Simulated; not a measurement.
A calculation on 1T (CdI2-type) PdTe2 returned lattice constant a 4.009 Å, lattice parameter c 5.037 Å, equilibrium volume per atom 23.37 Å³/atom, cohesive energy 4.26 eV/atom, formation enthalpy -0.378 eV/atom.

For reference: equilibrium volume per atom 24.14 Å³/atom (measured, temperature not stated, not corrected to a static lattice, from a published cell, pressure not stated; as tabulated in Pelayo et al. (2023), arXiv:2312.15371).

### Question
Which level of theory produced these numbers?
(A) PBEsol-D3(BJ)
(B) LDA
(C) PBEsol
(D) RPBE

### Answer
B, LDA

The others give: PBEsol-D3(BJ) 3.995 Å, 4.938 Å, 22.76 Å³/atom, 4.25 eV/atom, -0.378 eV/atom; RPBE 4.136 Å, 5.313 Å, 26.24 Å³/atom, 2.66 eV/atom, -0.280 eV/atom; PBEsol 4.040 Å, 5.069 Å, 23.89 Å³/atom, 3.73 eV/atom, -0.368 eV/atom.

Unless a cell is named, each level is at its own relaxed cell (LDA 23.37, PBEsol 23.89, PBEsol-D3(BJ) 22.76, RPBE 26.24 Å³/atom).

Caveats: LDA has no dispersion term either, though it tends to give short spacings of layers, chains or molecules (LDA); an element that serves as reference has a cell well above its measured volume (RPBE); for a layered or molecular solid the relaxed cell lies over 5 % above the published volume, where the minimum can be shallow (RPBE); the cell comes from a level without a dispersion term, which matters for the spacing of layers, chains or molecules (RPBE, PBEsol). The program's density-functional and Hartree–Fock values are scalar-relativistic unless marked +SOC, with PAW data made under PBE.
